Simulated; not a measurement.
**H2Cl+ (singlet): correlated methods under varied settings at distance Cl1–H2 = 1.561 Å**

What do other methods and options give for H2Cl+ (singlet) at this geometry, and how long do they take?

Computed with an electronic-structure code, Gaussian basis. Level: the settings change from run to run.

14 further runs of the same task are left out: 9 that didn't finish, 5 set aside as unsound or not needed. Runs told in other sessions of the task aren't counted.

### 1 The system

The geometry derives from a PBE0/def2-TZVP stationary point (not a proven minimum). One bond is set to the value named and the two fragments are kept rigid.

3 atoms, charge 1, spin multiplicity 1.

Atoms are counted from 1 here; the program's logs count them from 0.

Bond lengths: Cl1–H2 1.561 Å, Cl1–H3 1.310 Å. Angles: H2–Cl1–H3 94.6°.

### 2 CCSD on RHF/6-31G

in.yaml

```yaml
crystal:
  periodic: [false, false, false]
  atoms:
    - {symbol: Cl, position_ang: [0.000000, -0.052400, 0.004955]}
    - {symbol: H, position_ang: [0.000000, 1.006586, -1.141898]}
    - {symbol: H, position_ang: [0.000000, 0.836501, 0.967611]}
basis:
  gaussian: {orbitals: 6-31G}
total_charge: 1
magnetization: {spin_polarized: false}
correlation: {method: ccsd, electrons: valence}
```

Run with:

```
$ dft run in.yaml --threads 1 --pin off --events-out ev --progress --plain --max-ram 2393MiB
```

Output:

```text
Functional definition: HF
  name "HF"
  cite "Fock, Z. Phys. 61, 126 (1930) doi:10.1007/BF01340294"
  parent pbe
  exchange = exact_x
  correlation = 0
204 factors; integrals over basis functions are off by at most 3.5e-4 eV
mean field evaluation 1: about -12521.3335 eV, gradient 1.9e1 eV
mean field evaluation 2: about -12521.3344 eV, gradient 1.9e1 eV
mean field evaluation 4: about -12522.7250 eV, gradient 7.4e-1 eV
mean field evaluation 8: about -12522.7288 eV, gradient 1.1e-6 eV
mean field evaluation 16: about -12522.7287 eV, gradient 1.4e-1 eV
mean field -12522.72877307 eV, -460.2017941997 hartree, gradient 1.6e-6 eV, S^2 0.000000; 0 other end points of the search recorded, 0 dependent functions left out
5 core orbitals not correlated: weight in the atoms' cores, before any rotation towards them, 1.000 or more for the frozen orbitals, at most 0.000 for the correlated occupied ones
reference -12522.72877307 eV, -460.2017941997 hartree; 4, 4 occupied and 8, 8 virtual orbitals, 204 factors
second order -1.63075491 eV of doubles, -0.00000000 eV of singles
cycle   1  -1.87487946 eV  change   -2.4e-1 eV  update   4.8e-2
cycle   2  -2.00815782 eV  change   -1.3e-1 eV  update   1.9e-2
cycle   3  -2.02193009 eV  change   -1.4e-2 eV  update   4.3e-3
cycle   4  -2.02246652 eV  change   -5.4e-4 eV  update   1.1e-3
cycle   5  -2.02222774 eV  change    2.4e-4 eV  update   3.1e-4
cycle   6  -2.02221084 eV  change    1.7e-5 eV  update   6.5e-5
cycle   7  -2.02222097 eV  change   -1.0e-5 eV  update   1.7e-5
cycle   8  -2.02222484 eV  change   -3.9e-6 eV  update   4.0e-6
Total energy: -12524.75099791 eV, -460.2761095919 hartree
```

Run time: 0.15 s. Hardware: 1 thread of INTEL XEON PLATINUM 8581C at 2.10GHz, shared host.

From the report: correlation -2.0222 eV; T1 0.012; largest double amplitude 0.09.

### 3 CCSD(T) on RHF/6-31G

in.yaml: that of step 2 with these lines changed.

```diff
@@ -7,5 +7,5 @@
 basis:
-  gaussian: {orbitals: 6-31G}
+  gaussian: {orbitals: 6-31G, point_charges: [{charge: -0.50, position_ang: [3.365, -0.312, 0.651]}]}
 total_charge: 1
 magnetization: {spin_polarized: false}
-correlation: {method: ccsd, electrons: valence}
+correlation: {method: ccsd_t, electrons: all, diis_vectors: 2}
```

Same command.

Output, shortened:

```text
Functional definition: HF
  name "HF"
  cite "Fock, Z. Phys. 61, 126 (1930) doi:10.1007/BF01340294"
  parent pbe
[...]
204 factors; integrals over basis functions are off by at most 3.5e-4 eV
[...]
mean field -12524.62754330 eV, -460.2715727188 hartree, gradient 1.7e-6 eV, S^2 0.000000; 0 other end points of the search recorded, 0 dependent functions left out
reference -12524.62754330 eV, -460.2715727188 hartree; 9, 9 occupied and 8, 8 virtual orbitals, 204 factors
second order -1.71442630 eV of doubles, -0.00000000 eV of singles
cycle   1  -1.95201209 eV  change   -2.4e-1 eV  update   4.9e-2
[...]
cycle  10  -2.10402509 eV  change    4.2e-6 eV  update   2.8e-6
perturbative correction -0.02001124 eV, -0.0007353994 hartree
Total energy: -12526.75157962 eV, -460.3496296139 hartree
```

Run time: 0.15 s. Hardware: 1 thread of INTEL XEON PLATINUM 8581C at 2.10GHz, shared host.

From the report: correlation -2.1240 eV; T1 0.008; largest double amplitude 0.10.

### 4 HF/STO-3G

in.yaml

```yaml
crystal:
  periodic: [false, false, false]
  atoms:
    - {symbol: Cl, position_ang: [0.000000, -0.052400, 0.004955]}
    - {symbol: H, position_ang: [0.000000, 1.006586, -1.141898]}
    - {symbol: H, position_ang: [0.000000, 0.836501, 0.967611]}
basis:
  gaussian: {orbitals: STO-3G}
total_charge: 1
magnetization: {spin_polarized: false}
hamiltonian: {xc: hf, pseudopotentials: {relativity: none}}
output: {orbitals: {seedname: orbitals}}
```

Same command.

Output:

```text
Functional definition: HF
  name "HF"
  cite "Fock, Z. Phys. 61, 126 (1930) doi:10.1007/BF01340294"
  parent pbe
  exchange = exact_x
  correlation = 0
116 factors; integrals over basis functions are off by at most 2.1e-5 eV
mean field evaluation 1: about -12389.4339 eV, gradient 1.4e1 eV
mean field evaluation 2: about -12389.4350 eV, gradient 1.4e1 eV
mean field evaluation 4: about -12390.4915 eV, gradient 1.4e-1 eV
mean field evaluation 8: about -12390.4907 eV, gradient 1.9e-5 eV
mean field -12390.49074719 eV, -455.3421363830 hartree, gradient 1.9e-5 eV, S^2 0.000000; 0 other end points of the search recorded, 0 dependent functions left out
reference -12390.49074719 eV, -455.3421363830 hartree; 9, 9 occupied and 2, 2 virtual orbitals, 116 factors
Total energy: -12390.49074719 eV, -455.3421363830 hartree
```

It took 0.06 s on 1 thread of INTEL XEON PLATINUM 8581C at 2.10GHz, shared host.

### 5 CASSCF(4,3)/6-31G

in.yaml

```yaml
crystal:
  periodic: [false, false, false]
  atoms:
    - {symbol: Cl, position_ang: [0.000000, -0.052400, 0.004955]}
    - {symbol: H, position_ang: [0.000000, 1.006586, -1.141898]}
    - {symbol: H, position_ang: [0.000000, 0.836501, 0.967611]}
basis:
  gaussian: {orbitals: 6-31G}
total_charge: 1
correlation: {active_space: {window: {electrons: 4, orbitals: 3}}}
```

Launched as before.

Output:

```text
Functional definition: HF
  name "HF"
  cite "Fock, Z. Phys. 61, 126 (1930) doi:10.1007/BF01340294"
  parent pbe
  exchange = exact_x
  correlation = 0
204 factors; integrals over basis functions are off by at most 3.5e-4 eV
mean field evaluation 1: about -12521.3335 eV, gradient 1.9e1 eV
mean field evaluation 2: about -12521.3344 eV, gradient 1.9e1 eV
mean field evaluation 4: about -12522.7250 eV, gradient 7.4e-1 eV
mean field evaluation 8: about -12522.7288 eV, gradient 1.1e-6 eV
mean field -12522.72877307 eV, -460.2017941997 hartree, gradient 1.6e-6 eV, S^2 0.000000; 0 other end points of the search recorded, 0 dependent functions left out
reference -12522.72877307 eV, -460.2017941997 hartree; 9, 9 occupied and 8, 8 virtual orbitals, 204 factors
state -12523.39001110 eV, -460.2260942493 hartree
Total energy: -12523.39001110 eV, -460.2260942493 hartree
```

It took 0.18 s on 1 thread of INTEL XEON PLATINUM 8581C at 2.10GHz, shared host.

From the report: 9 determinants; active occupations 2.00, 1.95, 0.05.

### 6 MRCISD+Q(6,4)/6-31++G**

in.yaml: that of step 5 with these lines changed.

```diff
@@ -7,4 +7,4 @@
 basis:
-  gaussian: {orbitals: 6-31G}
+  gaussian: {orbitals: "6-31++G**"}
 total_charge: 1
-correlation: {active_space: {window: {electrons: 4, orbitals: 3}}}
+correlation: {method: fic_mrcisd_q, electrons: outside_noble_gas, active_space: {window: {electrons: 6, orbitals: 4}}}
```

Same command.

Output, shortened:

```text
Functional definition: HF
  name "HF"
  cite "Fock, Z. Phys. 61, 126 (1930) doi:10.1007/BF01340294"
  parent pbe
[...]
310 factors; integrals over basis functions are off by at most 8.5e-4 eV
[...]
mean field -12524.13155417 eV, -460.2533454546 hartree, gradient 1.2e-6 eV, S^2 0.000000; 0 other end points of the search recorded, 0 dependent functions left out
reference -12524.13155417 eV, -460.2533454546 hartree; 9, 9 occupied and 26, 26 virtual orbitals, 310 factors
state -12524.74912460 eV, -460.2760407491 hartree
contracted CI cycle   1: correlation 0.00000000 eV, 0.0000000000 hartree, residual 1.77e1 eV
contracted CI cycle   2: correlation -3.77847762 eV, -0.1388564913 hartree, residual 3.17e0 eV
contracted CI cycle   3: correlation -3.91490925 eV, -0.1438702612 hartree, residual 7.37e-1 eV
contracted CI cycle   4: correlation -3.92328291 eV, -0.1441779878 hartree, residual 2.06e-1 eV
contracted CI cycle   5: correlation -3.92389828 eV, -0.1442006021 hartree, residual 7.33e-2 eV
contracted CI cycle   6: correlation -3.92396975 eV, -0.1442032286 hartree, residual 2.50e-2 eV
contracted CI cycle   7: correlation -3.92397847 eV, -0.1442035490 hartree, residual 8.06e-3 eV
contracted CI cycle   8: correlation -3.92397931 eV, -0.1442035800 hartree, residual 2.50e-3 eV
contracted CI cycle   9: correlation -3.92397939 eV, -0.1442035829 hartree, residual 7.41e-4 eV
state -12524.74912460 eV, -460.2760407491 hartree; corrected -12528.89100702 eV, -460.4282521207 hartree
Total energy: -12528.89100702 eV, -460.4282521207 hartree
```

It took 0.6 s on 1 thread of INTEL XEON PLATINUM 8581C at 2.10GHz, shared host.

From the report: 10 determinants; active occupations 2.00, 2.00, 1.96, 0.04.

### 7 CCSDTQ on RHF/6-31G

in.yaml

```yaml
crystal:
  periodic: [false, false, false]
  atoms:
    - {symbol: Cl, position_ang: [0.000000, -0.052400, 0.004955]}
    - {symbol: H, position_ang: [0.000000, 1.006586, -1.141898]}
    - {symbol: H, position_ang: [0.000000, 0.836501, 0.967611]}
basis:
  gaussian: {orbitals: 6-31G}
total_charge: 1
magnetization: {spin_polarized: false}
correlation: {method: ccsdtq, electrons: valence}
scf: {lower_state_search: light}
output: {forces: true}
```

The command is unchanged.

Output, shortened:

```text
Functional definition: HF
  name "HF"
  cite "Fock, Z. Phys. 61, 126 (1930) doi:10.1007/BF01340294"
  parent pbe
[...]
326 factors; integrals over basis functions are off by at most 1.5e-7 eV
[...]
mean field -12522.72881943 eV, -460.2017959036 hartree, gradient 1.6e-6 eV, S^2 0.000000; 0 other end points of the search recorded, 0 dependent functions left out
5 core orbitals not correlated: weight in the atoms' cores, before any rotation towards them, 1.000 or more for the frozen orbitals, at most 0.000 for the correlated occupied ones
reference -12522.72881943 eV, -460.2017959036 hartree; 4, 4 occupied and 8, 8 virtual orbitals, 326 factors
second order -1.63082799 eV of doubles, -0.00000000 eV of singles
cycle   1  -1.87491554 eV  change   -2.4e-1 eV  update   5.0e-2
[...]
cycle  10  -2.04421272 eV  change    7.9e-8 eV  update   6.9e-7
[...]
Total energy: -12524.77303215 eV, -460.2769193355 hartree
Atom 0 at     0.000000    -0.052400     0.004955 Å, force    -0.000000     1.401689    -2.588010 eV/Å
Atom 1 at     0.000000     1.006586    -1.141898 Å, force     0.000000    -1.870531     1.740729 eV/Å
Atom 2 at     0.000000     0.836501     0.967611 Å, force    -0.000000     0.468842     0.847281 eV/Å
Dipole moment:     0.000000     0.635177    -0.064406 e Å
```

Wall time 1.4 s (1 thread of INTEL XEON PLATINUM 8581C at 2.10GHz, shared host).

From the report: correlation -2.0442 eV; T1 0.012; largest double amplitude 0.09.

### 8 CCSDT on RHF/6-31G

in.yaml: that of step 7 with these lines changed.

```diff
@@ -10,3 +10,4 @@
 magnetization: {spin_polarized: false}
-correlation: {method: ccsdtq, electrons: valence}
+correlation: {method: ccsdt, electrons: outside_noble_gas}
+accuracy: high
 scf: {lower_state_search: light}
```

Launched as before.

Output, shortened:

```text
Functional definition: HF
  name "HF"
  cite "Fock, Z. Phys. 61, 126 (1930) doi:10.1007/BF01340294"
  parent pbe
[...]
333 factors; integrals over basis functions are off by at most 4.0e-9 eV
[...]
mean field -12522.72881944 eV, -460.2017959038 hartree, gradient 6.3e-8 eV, S^2 0.000000; 0 other end points of the search recorded, 0 dependent functions left out
5 core orbitals not correlated: weight in the atoms' cores, before any rotation towards them, 1.000 or more for the frozen orbitals, at most 0.000 for the correlated occupied ones
reference -12522.72881944 eV, -460.2017959038 hartree; 4, 4 occupied and 8, 8 virtual orbitals, 333 factors
second order -1.63082799 eV of doubles, -0.00000000 eV of singles
cycle   1  -1.87491558 eV  change   -2.4e-1 eV  update   5.0e-2
[...]
cycle  20  -2.04321639 eV  change   7.4e-11 eV  update  2.3e-10
[...]
Total energy: -12524.77203583 eV, -460.2768827212 hartree
Atom 0 at     0.000000    -0.052400     0.004955 Å, force    -0.000000     1.405095    -2.586591 eV/Å
Atom 1 at     0.000000     1.006586    -1.141898 Å, force     0.000000    -1.871527     1.741220 eV/Å
Atom 2 at     0.000000     0.836501     0.967611 Å, force    -0.000000     0.466431     0.845371 eV/Å
Dipole moment:     0.000000     0.635640    -0.064598 e Å
```

It took 0.45 s on 1 thread of INTEL XEON PLATINUM 8581C at 2.10GHz, shared host.

From the report: correlation -2.0432 eV; T1 0.012; largest double amplitude 0.09.

### 9 MP2 on UHF/6-31G

in.yaml: that of step 8 with these lines changed.

```diff
@@ -9,6 +9,3 @@
 total_charge: 1
-magnetization: {spin_polarized: false}
-correlation: {method: ccsdt, electrons: outside_noble_gas}
-accuracy: high
-scf: {lower_state_search: light}
-output: {forces: true}
+magnetization: {spin_polarized: true, initial_magnetization: 0}
+correlation: {method: mp2, electrons: outside_noble_gas}
```

The command is unchanged.

Output:

```text
Functional definition: HF
  name "HF"
  cite "Fock, Z. Phys. 61, 126 (1930) doi:10.1007/BF01340294"
  parent pbe
  exchange = exact_x
  correlation = 0
204 factors; integrals over basis functions are off by at most 3.5e-4 eV
mean field evaluation 1: about -12521.3335 eV, gradient 1.4e1 eV
mean field evaluation 2: about -12521.3344 eV, gradient 1.4e1 eV
mean field evaluation 4: about -12522.7250 eV, gradient 5.2e-1 eV
mean field evaluation 8: about -12522.7288 eV, gradient 9.0e-7 eV
mean field -12522.72877307 eV, -460.2017941997 hartree, gradient 9.3e-7 eV, S^2 0.000000; 0 other end points of the search recorded, 0 dependent functions left out
5 core orbitals not correlated: weight in the atoms' cores, before any rotation towards them, 1.000 or more for the frozen orbitals, at most 0.000 for the correlated occupied ones
reference -12522.72877307 eV, -460.2017941997 hartree; 4, 4 occupied and 8, 8 virtual orbitals, 204 factors
second order -1.63075489 eV of doubles, -0.00000000 eV of singles
Total energy: -12524.35952795 eV, -460.2617233366 hartree
```

Run time: 0.09 s. Hardware: 1 thread of INTEL XEON PLATINUM 8581C at 2.10GHz, shared host.

From the report: ⟨S²⟩ of the determinant 0.000 (pure singlet: 0.00).

### 10 MP2 on UHF/6-31G

in.yaml: that of step 9 with these lines changed.

```diff
@@ -10,2 +10,3 @@
 magnetization: {spin_polarized: true, initial_magnetization: 0}
-correlation: {method: mp2, electrons: outside_noble_gas}
+correlation: {method: mp2, electrons: all}
+scf: {lower_state_search: off}
```

Same command.

Output:

```text
Functional definition: HF
  name "HF"
  cite "Fock, Z. Phys. 61, 126 (1930) doi:10.1007/BF01340294"
  parent pbe
  exchange = exact_x
  correlation = 0
these checks for a lower state are left out or cut short: stability, starts, cluster_reference, orbital_swaps, neighbouring_geometries, increment
204 factors; integrals over basis functions are off by at most 3.5e-4 eV
mean field evaluation 1: about -12521.3335 eV, gradient 1.4e1 eV
mean field evaluation 2: about -12521.3344 eV, gradient 1.4e1 eV
mean field evaluation 4: about -12522.7250 eV, gradient 5.2e-1 eV
mean field evaluation 8: about -12522.7288 eV, gradient 9.0e-7 eV
mean field -12522.72877307 eV, -460.2017941997 hartree, gradient 9.3e-7 eV, S^2 0.000000; 0 other end points of the search recorded, 0 dependent functions left out
reference -12522.72877307 eV, -460.2017941997 hartree; 9, 9 occupied and 8, 8 virtual orbitals, 204 factors
second order -1.70490912 eV of doubles, -0.00000000 eV of singles
Total energy: -12524.43368218 eV, -460.2644484542 hartree
Checks for a lower state left out: stability, starts, cluster_reference, orbital_swaps, neighbouring_geometries, increment
```

Run time: 0.09 s. Hardware: 1 thread of INTEL XEON PLATINUM 8581C at 2.10GHz, shared host.

From the report: ⟨S²⟩ of the determinant 0.000 (pure singlet: 0.00).

### 11 The runs in one table


```csv
level,correlated,functions,energy (eV),from FCI (meV),time
CCSD on RHF/6-31G,valence,17,-12524.7510,22.1,0.15 s
CCSD(T) on RHF/6-31G (beside a point charge),all,17,-12526.7516,,0.15 s
HF/STO-3G,,11,-12390.4907,,0.06 s
"CASSCF(4,3)/6-31G",,17,-12523.3900,1383.1,0.18 s
"MRCISD+Q(6,4)/6-31++G**",outside noble gas,35,-12528.8910,,0.6 s
CCSDTQ on RHF/6-31G,valence,17,-12524.7730,0.0,1.4 s
CCSDT on RHF/6-31G,outside noble gas,17,-12524.7720,1.0,0.45 s
MP2 on UHF/6-31G,outside noble gas,17,-12524.3595,413.6,0.09 s
MP2 on UHF/6-31G,all,17,-12524.4337,,0.09 s
```

### 12 What came out

| quantity | value |
| --- | --- |
| runs | 9 |
| quickest | HF/STO-3G, 0.06 s |
| slowest | CCSDTQ on RHF/6-31G, 1.4 s |

What this shows: Total energies in different bases, with other cores or another treatment of relativity can't be set against each other. CCSDTQ on RHF/6-31G took 24 times as long as HF/STO-3G; the jobs differ in more than the method. Among the correlated runs with a miss given, it spans +0 to +414 meV. Hartree-Fock, CASSCF and CASCI lack dynamic correlation by design.

Hardware used for the timed runs behind this: one thread of Intel Xeon Platinum 8581C. The machines were shared, and the program was a development build.
